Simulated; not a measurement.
# Bulk modulus of rock-salt TiN: levels of theory against measurement

Reference value: 288 GPa (measured, temperature not stated, no zero-point or thermal correction; as tabulated in Krasnenko and Brik (2013), arXiv:1306.3139).

| level (code) | value (GPa) | cell (Å³/atom) |
|---|---|---|
| LDA | … | 9.08 |
| PBE | 277 | 9.58 |
| r²SCAN | … | 9.48 |
| B3LYP (VWN-RPA form) | 290 | 9.58 |
| HSE06 | 312 | 9.31 |
| PBE0 | 314 | 9.30 |
| Hartree–Fock | 336 | 9.48 |

Q: What belongs in the gaps?

A: 
- LDA, value (GPa): 320
- r²SCAN, value (GPa): 295

Differences against the reference: LDA +11.1 %, PBE -3.8 %, r²SCAN +2.4 %, B3LYP (VWN-RPA form) +0.7 %, HSE06 +8.3 %, PBE0 +9.0 %, Hartree–Fock +16.7 %.

The reference's temperature isn't stated, so close values are not ranked against it.

The measured value isn't corrected to a static lattice, so vibrations enter the comparison. A static lattice is as a rule stiffer than a warm one, by over a tenth in soft solids. The crystal itself was run without spin with LDA, PBE, r²SCAN, B3LYP (VWN-RPA form), HSE06, PBE0, Hartree–Fock; a magnetic state was not tried in these runs. B3LYP (VWN-RPA form), HSE06, PBE0, Hartree–Fock: the run has no spin polarisation, so it can have missed a magnetic state. Each level is taken at its own relaxed cell. Cutoffs and k meshes differ between the levels. The program's density-functional and Hartree–Fock values are scalar-relativistic unless marked +SOC, with PAW data made under PBE.

Differences are worked out from the printed values.
